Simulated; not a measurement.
# BH₃ (triplet): one geometry, many settings at distance B1–H3 = 4.080 Å

Aim: run BH₃ (triplet) at one geometry under a spread of methods and options, and see what each costs and gives.

Computed with an electronic-structure code, Gaussian basis. Level: the settings change from run to run.

16 further runs of the same task are left out: 15 that didn't finish, 1 set aside as unsound or not needed.

### 1 What is computed

The geometry derives from a PBE0/def2-TZVP stationary point (not a proven minimum). One bond is set to the value named and the two fragments are kept rigid.

4 atoms, charge 0, spin multiplicity 3.

Atoms are counted from 1 here; the program's logs count them from 0.

Bond lengths: B1–H2 1.281 Å, B1–H4 1.281 Å. Angles: H2–B1–H4 49.8°.

### 2 CCSDT(Q)/B on UHF/cc-pVDZ

The input, in.yaml:

```yaml
crystal:
  periodic: [false, false, false]
  atoms:
    - {symbol: B, position_ang: [-0.243605, 0.000019, -0.077905]}
    - {symbol: H, position_ang: [0.182705, 0.539098, -1.158844]}
    - {symbol: H, position_ang: [2.247541, -0.000176, 3.153285]}
    - {symbol: H, position_ang: [0.182622, -0.539123, -1.158845]}
basis:
  gaussian: {orbitals: cc-pVDZ}
magnetization: {spin_polarized: true, initial_magnetization: 2}
correlation: {method: ccsdt_q_b, electrons: outside_noble_gas}
scf: {lower_state_search: off}
```

On the command line:

```console
$ dft run in.yaml --threads 1 --pin off --events-out ev --progress --plain --max-ram 2393MiB
```

The program printed (excerpt; [...] marks lines left out):

```text
Functional definition: HF
  name "HF"
  cite "Fock, Z. Phys. 61, 126 (1930) doi:10.1007/BF01340294"
  parent pbe
[...]
504 factors; integrals over basis functions are off by at most 8.2e-8 eV
[...]
mean field -710.89373577 eV, -26.1248629285 hartree, gradient 1.7e-6 eV, S^2 2.527192; 0 other end points of the search recorded, 0 dependent functions left out
1 core orbitals not correlated: weight in the atoms' cores, before any rotation towards them, 1.000 or more for the frozen orbitals, at most 0.000 for the correlated occupied ones
reference -710.89373577 eV, -26.1248629285 hartree; 4, 2 occupied and 24, 26 virtual orbitals, 504 factors
second order -1.78651874 eV of doubles, -0.00000000 eV of singles
cycle   1  -2.19813643 eV  change   -4.1e-1 eV  update   5.9e-2
[...]
cycle  35  -2.72770804 eV  change    8.5e-8 eV  update   1.9e-7
perturbative correction -0.00225742 eV, -0.0000829587 hartree
Total energy: -713.62370123 eV, -26.2251873086 hartree
Checks for a lower state left out: stability, starts, cluster_reference, orbital_swaps, neighbouring_geometries, increment
```

Wall time 2.9 s (1 thread of Arm Neoverse V2, shared host).

From the report: ⟨S²⟩ of the determinant 2.527 (pure triplet: 2.00); correlation -2.7300 eV; T1 0.133; largest double amplitude 0.17. The determinant is far from a pure spin state, so its energy mixes those of several spin states (harmless only where they are near-degenerate, as at dissociation).

### 3 CCSD/cc-pVDZ

in.yaml, as its differences from that of step 2:

```diff
@@ -10,3 +10,3 @@
 magnetization: {spin_polarized: true, initial_magnetization: 2}
-correlation: {method: ccsdt_q_b, electrons: outside_noble_gas}
-scf: {lower_state_search: off}
+hamiltonian: {xc: {name: B3LYP}}
+correlation: {method: ccsd, electrons: valence}
```

Same command.

The program printed (excerpt; [...] marks lines left out):

```text
Functional definition: B3LYP
  name "B3LYP"
  cite "Stephens, Devlin, Chabalowski & Frisch, J. Phys. Chem. 98, 11623 (1994) doi:10.1021/j100096a001"
  cite "Becke, Phys. Rev. A 38, 3098 (1988) doi:10.1103/PhysRevA.38.3098"
  cite "Lee, Yang & Parr, Phys. Rev. B 37, 785 (1988) doi:10.1103/PhysRevB.37.785"
  cite "Vosko, Wilk & Nusair, Can. J. Phys. 58, 1200 (1980) doi:10.1139/p80-159"
[...]
262 factors; integrals over basis functions are off by at most 1.4e-3 eV
[...]
mean field -716.14935336 eV, -26.3180033124 hartree, gradient 7.8e-7 eV, S^2 2.146135; 5 other end points of the search recorded, 0 dependent functions left out
1 core orbitals not correlated: weight in the atoms' cores, before any rotation towards them, 1.000 or more for the frozen orbitals, at most 0.000 for the correlated occupied ones
reference -710.66637642 eV, -26.1165076266 hartree; 4, 2 occupied and 24, 26 virtual orbitals, 262 factors
second order -2.05805795 eV of doubles, -0.06324997 eV of singles
cycle   1  -2.56349662 eV  change   -4.4e-1 eV  update   5.6e-2
[...]
cycle  16  -2.84285138 eV  change   -3.6e-7 eV  update   6.3e-6
Total energy: -713.50922781 eV, -26.2209804880 hartree
```

Wall time 2.4 s (1 thread of Arm Neoverse V2, shared host).

From the report: ⟨S²⟩ of the determinant 2.146 (pure triplet: 2.00); correlation -2.8429 eV; T1 0.055; largest double amplitude 0.12. The orbitals are Kohn-Sham ones, so correlation energy and T1 don't compare with those on Hartree-Fock orbitals.

### 4 CCSDT(Q)/B/cc-pVDZ

in.yaml, as its differences from that of step 3:

```diff
@@ -9,4 +9,5 @@
   gaussian: {orbitals: cc-pVDZ}
-magnetization: {spin_polarized: true, initial_magnetization: 2}
+magnetization: {spin_polarized: false, initial_magnetization: 2}
 hamiltonian: {xc: {name: B3LYP}}
-correlation: {method: ccsd, electrons: valence}
+correlation: {method: ccsdt_q_b, electrons: outside_noble_gas}
+scf: {lower_state_search: light}
```

Same command.

The program printed (excerpt; [...] marks lines left out):

```text
Functional definition: B3LYP
  name "B3LYP"
  cite "Stephens, Devlin, Chabalowski & Frisch, J. Phys. Chem. 98, 11623 (1994) doi:10.1021/j100096a001"
  cite "Becke, Phys. Rev. A 38, 3098 (1988) doi:10.1103/PhysRevA.38.3098"
  cite "Lee, Yang & Parr, Phys. Rev. B 37, 785 (1988) doi:10.1103/PhysRevB.37.785"
  cite "Vosko, Wilk & Nusair, Can. J. Phys. 58, 1200 (1980) doi:10.1139/p80-159"
[...]
504 factors; integrals over basis functions are off by at most 8.2e-8 eV
[...]
mean field -716.10482305 eV, -26.3163668540 hartree, gradient 1.3e-6 eV, S^2 2.000000; 3 other end points of the search recorded, 0 dependent functions left out
[...]
unrestricted determinant -710.89373577 eV, -26.1248629284 hartree, S^2 2.5272
1 core orbitals not correlated: weight in the atoms' cores, before any rotation towards them, 1.000 or more for the frozen orbitals, at most 0.000 for the correlated occupied ones
reference -710.49626752 eV, -26.1102562398 hartree; 4, 2 occupied and 24, 26 virtual orbitals, 504 factors
second order -2.18249632 eV of doubles, -0.10092140 eV of singles
cycle   1  -2.76207247 eV  change   -4.8e-1 eV  update   6.5e-2
[...]
cycle  31  -3.11239285 eV  change   -2.8e-8 eV  update   6.0e-7
perturbative correction -0.00201801 eV, -0.0000741606 hartree
Total energy: -713.61067839 eV, -26.2247087281 hartree
```

It took 3.9 s on 1 thread of Arm Neoverse V2, shared host.

From the report: correlation -3.1144 eV; T1 0.016; largest double amplitude 0.14. The orbitals are Kohn-Sham ones, so correlation energy and T1 don't compare with those on Hartree-Fock orbitals.

### 5 BCCD on ROHF/6-31G

in.yaml, as its differences from that of step 4:

```diff
@@ -8,6 +8,4 @@
 basis:
-  gaussian: {orbitals: cc-pVDZ}
+  gaussian: {orbitals: 6-31G}
 magnetization: {spin_polarized: false, initial_magnetization: 2}
-hamiltonian: {xc: {name: B3LYP}}
-correlation: {method: ccsdt_q_b, electrons: outside_noble_gas}
-scf: {lower_state_search: light}
+correlation: {method: bccd, electrons: valence, diis_vectors: 4}
```

Same command.

The program printed (excerpt; [...] marks lines left out):

```text
Functional definition: HF
  name "HF"
  cite "Fock, Z. Phys. 61, 126 (1930) doi:10.1007/BF01340294"
  parent pbe
[...]
222 factors; integrals over basis functions are off by at most 5.0e-4 eV
[...]
mean field -709.92102916 eV, -26.0891166197 hartree, gradient 1.5e-6 eV, S^2 2.000000; 9 other end points of the search recorded, 0 dependent functions left out
[...]
determinant -709.92102916 eV, -26.0891166197 hartree, with singles and doubles -711.74860715 eV, -26.1562788722 hartree
determinant -709.59642781 eV, -26.0771877402 hartree, with singles and doubles -711.66974084 eV, -26.1533805886 hartree
determinant -706.23462520 eV, -25.9536437732 hartree, with singles and doubles -708.81885710 eV, -26.0486125437 hartree
determinant -709.92102916 eV, -26.0891166197 hartree, with singles and doubles -711.74985886 eV, -26.1563248716 hartree
determinant -709.59642781 eV, -26.0771877402 hartree, with singles and doubles -711.67091148 eV, -26.1534236092 hartree
unrestricted determinant -710.22253025 eV, -26.1001965805 hartree, S^2 2.9991
1 core orbitals not correlated: weight in the atoms' cores, before any rotation towards them, 1.000 or more for the frozen orbitals, at most 0.000 for the correlated occupied ones
reference -709.92102916 eV, -26.0891166197 hartree; 4, 2 occupied and 10, 12 virtual orbitals, 222 factors
second order -1.28362517 eV of doubles, -0.02698508 eV of singles
cycle   1  -1.83024747 eV  change   -1.4e-3 eV  update   3.2e-3
[...]
cycle   8  -1.82790762 eV  change    2.5e-6 eV  update   5.5e-6
Total energy: -711.74893677 eV, -26.1562909857 hartree
```

Run time: 0.45 s. Hardware: 1 thread of Arm Neoverse V2, shared host.

From the report: correlation -1.8279 eV; largest double amplitude 0.10.

### 6 CCSDT/6-31G

in.yaml, as its differences from that of step 5:

```diff
@@ -9,3 +9,5 @@
   gaussian: {orbitals: 6-31G}
-magnetization: {spin_polarized: false, initial_magnetization: 2}
-correlation: {method: bccd, electrons: valence, diis_vectors: 4}
+magnetization: {spin_polarized: true, initial_magnetization: 2}
+hamiltonian: {xc: {name: B3LYP}}
+correlation: {method: ccsdt, electrons: all}
+accuracy: high
```

Same command.

The program printed (excerpt; [...] marks lines left out):

```text
Functional definition: B3LYP
  name "B3LYP"
  cite "Stephens, Devlin, Chabalowski & Frisch, J. Phys. Chem. 98, 11623 (1994) doi:10.1021/j100096a001"
  cite "Becke, Phys. Rev. A 38, 3098 (1988) doi:10.1103/PhysRevA.38.3098"
  cite "Lee, Yang & Parr, Phys. Rev. B 37, 785 (1988) doi:10.1103/PhysRevB.37.785"
  cite "Vosko, Wilk & Nusair, Can. J. Phys. 58, 1200 (1980) doi:10.1139/p80-159"
[...]
342 factors; integrals over basis functions are off by at most 4.1e-9 eV
[...]
mean field -715.57165905 eV, -26.2967734382 hartree, gradient 9.2e-8 eV, S^2 2.006104; 8 other end points of the search recorded, 0 dependent functions left out
reference -709.84272636 eV, -26.0862390450 hartree; 5, 3 occupied and 10, 12 virtual orbitals, 342 factors
second order -1.35634422 eV of doubles, -0.07131308 eV of singles
cycle   1  -1.73801494 eV  change   -3.1e-1 eV  update   5.3e-2
[...]
cycle 107  -1.97235952 eV  change  -3.4e-11 eV  update  9.7e-10
Total energy: -711.81508588 eV, -26.1587219206 hartree
```

Wall time 7 s (1 thread of Arm Neoverse V2, shared host).

From the report: ⟨S²⟩ of the determinant 2.006 (pure triplet: 2.00); correlation -1.9724 eV; T1 0.092; largest double amplitude 0.08. The orbitals are Kohn-Sham ones, so correlation energy and T1 don't compare with those on Hartree-Fock orbitals.

### 7 CCSDT(Q)/B on ROHF/def2-SVP

in.yaml, as its differences from that of step 6:

```diff
@@ -8,6 +8,5 @@
 basis:
-  gaussian: {orbitals: 6-31G}
-magnetization: {spin_polarized: true, initial_magnetization: 2}
-hamiltonian: {xc: {name: B3LYP}}
-correlation: {method: ccsdt, electrons: all}
+  gaussian: {orbitals: def2-SVP}
+magnetization: {spin_polarized: false, initial_magnetization: 2}
+correlation: {method: ccsdt_q_b, electrons: outside_noble_gas}
 accuracy: high
```

Same command.

The program printed (excerpt; [...] marks lines left out):

```text
Functional definition: HF
  name "HF"
  cite "Fock, Z. Phys. 61, 126 (1930) doi:10.1007/BF01340294"
  parent pbe
[...]
560 factors; integrals over basis functions are off by at most 8.2e-9 eV
[...]
mean field -709.98097325 eV, -26.0913195246 hartree, gradient 2.9e-8 eV, S^2 2.000000; 6 other end points of the search recorded, 0 dependent functions left out
[...]
determinant -709.98097325 eV, -26.0913195246 hartree, with singles and doubles -712.64167289 eV, -26.1890984327 hartree
determinant -709.89055656 eV, -26.0879967724 hartree, with singles and doubles -712.81949402 eV, -26.1956332389 hartree
determinant -706.71188782 eV, -25.9711828510 hartree, with singles and doubles -709.91886213 eV, -26.0890369829 hartree
determinant -709.98097325 eV, -26.0913195246 hartree, with singles and doubles -712.63024321 eV, -26.1886783998 hartree
determinant -709.89055656 eV, -26.0879967724 hartree, with singles and doubles -712.79878657 eV, -26.1948722542 hartree
[...]
unrestricted determinant -710.35221872 eV, -26.1049625438 hartree, S^2 2.9999
1 core orbitals not correlated: weight in the atoms' cores, before any rotation towards them, 1.000 or more for the frozen orbitals, at most 0.000 for the correlated occupied ones
reference -709.89055656 eV, -26.0879967724 hartree; 4, 2 occupied and 24, 26 virtual orbitals, 560 factors
second order -2.11851513 eV of doubles, -0.04992551 eV of singles
cycle   1  -2.63991629 eV  change   -4.7e-1 eV  update   6.7e-2
[...]
cycle  52  -3.00708279 eV  change  -2.4e-10 eV  update  3.4e-10
perturbative correction -0.00184808 eV, -0.0000679158 hartree
Total energy: -712.89948743 eV, -26.1985729424 hartree
```

It took 5 s on 1 thread of Arm Neoverse V2, shared host.

From the report: correlation -3.0089 eV; T1 0.018; largest double amplitude 0.17.

### 8 MRCISD+Q(4,6)/cc-pVDZ

in.yaml, as its differences from that of step 7:

```diff
@@ -8,5 +8,5 @@
 basis:
-  gaussian: {orbitals: def2-SVP}
+  gaussian: {orbitals: cc-pVDZ}
 magnetization: {spin_polarized: false, initial_magnetization: 2}
-correlation: {method: ccsdt_q_b, electrons: outside_noble_gas}
-accuracy: high
+correlation: {method: fic_mrcisd_q, electrons: outside_noble_gas, active_space: {window: {electrons: 4, orbitals: 6}}}
+scf: {lower_state_search: full}
```

Launched as before.

The program printed (excerpt; [...] marks lines left out):

```text
Functional definition: HF
  name "HF"
  cite "Fock, Z. Phys. 61, 126 (1930) doi:10.1007/BF01340294"
  parent pbe
[...]
262 factors; integrals over basis functions are off by at most 1.4e-3 eV
[...]
mean field -710.57367216 eV, -26.1131008079 hartree, gradient 2.5e-6 eV, S^2 2.000000; 9 other end points of the search recorded, 0 dependent functions left out
reference -710.57367216 eV, -26.1131008079 hartree; 5, 3 occupied and 24, 26 virtual orbitals, 262 factors
state -711.72383349 eV, -26.1553684569 hartree
contracted CI cycle   1: correlation 0.00000000 eV, 0.0000000000 hartree, residual 1.04e1 eV
contracted CI cycle   2: correlation -1.76828849 eV, -0.0649834036 hartree, residual 1.84e0 eV
contracted CI cycle   3: correlation -1.83321562 eV, -0.0673694313 hartree, residual 5.06e-1 eV
contracted CI cycle   4: correlation -1.83842432 eV, -0.0675608476 hartree, residual 1.45e-1 eV
contracted CI cycle   5: correlation -1.83881355 eV, -0.0675751516 hartree, residual 3.72e-2 eV
contracted CI cycle   6: correlation -1.83884153 eV, -0.0675761797 hartree, residual 1.10e-2 eV
contracted CI cycle   7: correlation -1.83884381 eV, -0.0675762635 hartree, residual 3.01e-3 eV
contracted CI cycle   8: correlation -1.83884398 eV, -0.0675762699 hartree, residual 8.51e-4 eV
state -711.72383349 eV, -26.1553684569 hartree; corrected -713.63313527 eV, -26.2255340031 hartree
Total energy: -713.63313527 eV, -26.2255340031 hartree
```

It took 0.81 s on 1 thread of Arm Neoverse V2, shared host.

From the report: 112 determinants; active occupations 1.87, 1.00, 1.00, 0.10, 0.02, 0.01.

### 9 MP2 on UHF/def2-SVP

The input, in.yaml:

```yaml
crystal:
  periodic: [false, false, false]
  atoms:
    - {symbol: B, position_ang: [-0.243605, 0.000019, -0.077905]}
    - {symbol: H, position_ang: [0.182705, 0.539098, -1.158844]}
    - {symbol: H, position_ang: [2.247541, -0.000176, 3.153285]}
    - {symbol: H, position_ang: [0.182622, -0.539123, -1.158845]}
basis:
  gaussian: {orbitals: def2-SVP}
magnetization: {spin_polarized: true, initial_magnetization: 2}
correlation: {method: mp2, electrons: outside_noble_gas}
```

Same command.

The program printed (excerpt; [...] marks lines left out):

```text
Functional definition: HF
  name "HF"
  cite "Fock, Z. Phys. 61, 126 (1930) doi:10.1007/BF01340294"
  parent pbe
[...]
303 factors; integrals over basis functions are off by at most 1.1e-3 eV
[...]
mean field -710.35220474 eV, -26.1049620301 hartree, gradient 1.9e-6 eV, S^2 2.999925; 10 other end points of the search recorded, 0 dependent functions left out
1 core orbitals not correlated: weight in the atoms' cores, before any rotation towards them, 1.000 or more for the frozen orbitals, at most 0.000 for the correlated occupied ones
reference -710.35220474 eV, -26.1049620301 hartree; 4, 2 occupied and 24, 26 virtual orbitals, 303 factors
second order -1.53921925 eV of doubles, -0.00000000 eV of singles
Total energy: -711.89142399 eV, -26.1615272942 hartree
```

It took 0.21 s on 1 thread of Arm Neoverse V2, shared host.

From the report: ⟨S²⟩ of the determinant 3.000 (pure triplet: 2.00). The determinant is far from a pure spin state, so its energy mixes those of several spin states (harmless only where they are near-degenerate, as at dissociation).

### 10 CCSD(T) on UHF/6-31G*

in.yaml, as its differences from that of step 9:

```diff
@@ -8,4 +8,5 @@
 basis:
-  gaussian: {orbitals: def2-SVP}
+  gaussian: {orbitals: "6-31G*"}
 magnetization: {spin_polarized: true, initial_magnetization: 2}
-correlation: {method: mp2, electrons: outside_noble_gas}
+correlation: {method: ccsd_t, electrons: valence}
+output: {forces: true}
```

Launched as before.

The program printed (excerpt; [...] marks lines left out):

```text
Functional definition: HF
  name "HF"
  cite "Fock, Z. Phys. 61, 126 (1930) doi:10.1007/BF01340294"
  parent pbe
[...]
236 factors; integrals over basis functions are off by at most 6.4e-4 eV
[...]
mean field -710.53028591 eV, -26.1115063924 hartree, gradient 1.8e-6 eV, S^2 2.999524; 17 other end points of the search recorded, 0 dependent functions left out
determinant -710.53028591 eV, -26.1115063924 hartree, with singles and doubles -712.15196320 eV, -26.1711019338 hartree
determinant -710.43563223 eV, -26.1080279338 hartree, with singles and doubles -712.59269102 eV, -26.1872983824 hartree
determinant -710.43013930 eV, -26.1078260724 hartree, with singles and doubles -712.58984995 eV, -26.1871939749 hartree
determinant -710.33767489 eV, -26.1044280681 hartree, with singles and doubles -712.50568659 eV, -26.1841010285 hartree
[...]
1 core orbitals not correlated: weight in the atoms' cores, before any rotation towards them, 1.000 or more for the frozen orbitals, at most 0.000 for the correlated occupied ones
reference -710.15577742 eV, -26.0977434595 hartree; 4, 2 occupied and 16, 18 virtual orbitals, 236 factors
second order -1.79591244 eV of doubles, -0.00000000 eV of singles
cycle   1  -2.52448079 eV  change   -1.3e-6 eV  update   5.5e-6
[...]
cycle   7  -2.52448281 eV  change   -4.8e-7 eV  update   3.7e-7
perturbative correction -0.06519059 eV, -0.0023957100 hartree
[...]
Total energy: -712.74545083 eV, -26.1929122017 hartree
Atom 0 at    -0.243605     0.000019    -0.077905 Å, force    -0.866287     0.000064     2.203458 eV/Å
Atom 1 at     0.182705     0.539098    -1.158844 Å, force     0.434070     0.185397    -1.100517 eV/Å
Atom 2 at     2.247541    -0.000176     3.153285 Å, force    -0.001824     0.000000    -0.002424 eV/Å
Atom 3 at     0.182622    -0.539123    -1.158845 Å, force     0.434041    -0.185461    -1.100517 eV/Å
Dipole moment:     0.172234    -0.000013    -0.437707 e Å
```

It took 0.96 s on 1 thread of Arm Neoverse V2, shared host.

From the report: ⟨S²⟩ of the determinant 2.007 (pure triplet: 2.00); correlation -2.5897 eV; T1 0.015; largest double amplitude 0.16.

### 11 The runs in one table

Where basis and cores are those of an earlier FCI/cc-pVDZ run (-713.6247 eV), and the state is the same kind, the miss against it is given.

```
                                 level         correlated  functions  energy (eV)  from FCI (meV)    time
             CCSDT(Q)/B on UHF/cc-pVDZ  outside noble gas         29    -713.6237             1.0   2.9 s
      CCSD/cc-pVDZ (on B3LYP orbitals)            valence         29    -713.5092           115.5   2.4 s
CCSDT(Q)/B/cc-pVDZ (on B3LYP orbitals)  outside noble gas         29    -713.6107            14.1   3.9 s
                    BCCD on ROHF/6-31G            valence         15    -711.7489                  0.45 s
       CCSDT/6-31G (on B3LYP orbitals)                all         15    -711.8151                     7 s
           CCSDT(Q)/B on ROHF/def2-SVP  outside noble gas         29    -712.8995                     5 s
                 MRCISD+Q(4,6)/cc-pVDZ  outside noble gas         29    -713.6331            -8.4  0.81 s
                   MP2 on UHF/def2-SVP  outside noble gas         29    -711.8914                  0.21 s
                 CCSD(T) on UHF/6-31G*            valence         21    -712.7455                  0.96 s
```

### 12 What came out

| quantity | value |
| --- | --- |
| runs | 9 |
| quickest | MP2 on UHF/def2-SVP, 0.21 s |
| slowest | CCSDT/6-31G (on B3LYP orbitals), 7 s |

Total energies in different bases, with other cores or another treatment of relativity can't be set against each other. CCSDT/6-31G (on B3LYP orbitals) took 33 times as long as MP2 on UHF/def2-SVP; the jobs differ in more than the method. Among the correlated runs with a miss given, it spans -8 to +116 meV. Cores frozen from Kohn-Sham orbitals shift the total energy.
